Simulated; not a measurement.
In r²SCAN in a plane-wave PAW code, MgSe in the rock salt structure (Fm-3m) relaxes to a = 5.472 Å. Se has 6 nearest neighbours from 2.74 Å (octahedral); Mg has 6 nearest neighbours from 2.74 Å (octahedral). Against the elements it lies at -1.46 eV/atom, with no fitted shifts.

The Kohn–Sham gap is 2.48 eV (indirect). The valence maximum lies at Γ and the conduction minimum at X (3 equivalent valleys). The screened hybrid HSE06 puts the gap at 2.66 eV. Gap from r²SCAN with spin–orbit coupling: 2.34 eV. The electron mass is 0.25, 0.25, 0.48 mₑ (principal values).

An equation-of-state fit gives a bulk modulus of 66.2 GPa. Bader charges are Se -1.69, Mg +1.69 e.

Measured, for comparison: a (Å) 5.460 [room temperature; as given in M J Lucero, T M Henderson, G E Scuseria, Journal of Physics Condensed Matter (2012), arXiv:1111.4515] against 5.472; ΔH_f (eV/atom) -1.52 [room temperature; 298 K; as given in Yubo Zhang, Daniil A. Kitchaev, Julia Yang et al., npj Computational Materials (2018), doi:10.1038/s41524-018-0065-z] against -1.46. The calculation is for a static lattice.

Symmetry was held in the r²SCAN relaxation. The references are the lowest solids computed at this level, not always the standard phases. Spin–orbit coupling is left out wherever it is not named.

Potentials: the later of the program's two PAW sets.
